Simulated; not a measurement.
We consider rock-salt EuSe, described by PBE (PAW).

Run with plane-wave cutoff 520 eV, spin-polarised with parallel moments, scalar-relativistic PAW data made under PBE.

Computed at the level's own relaxed cell.

Question: What does this level give for the volume per atom, bulk modulus B0, equilibrium lattice constant a and pressure derivative B′ of the bulk modulus?

Answer: 
- volume per atom: 28.49 Å³/atom
- bulk modulus B0: 43.1 GPa
- equilibrium lattice constant a: 6.108 Å
- pressure derivative B′ of the bulk modulus: 4.3

Measured, for comparison: bulk modulus 52 GPa (room temperature, not corrected to a static lattice; as tabulated in arXiv:1003.2039). Computed (rounded) less measured: bulk modulus -17 %.

Note: the magnetic order was assumed, not searched for or taken from measurement; the 4f shell is treated without U or exact exchange, so its levels and filling can be wrong.

Spin–orbit coupling is not included.

The result took around 15 core-minutes (rough).

The program is a first-principles code.
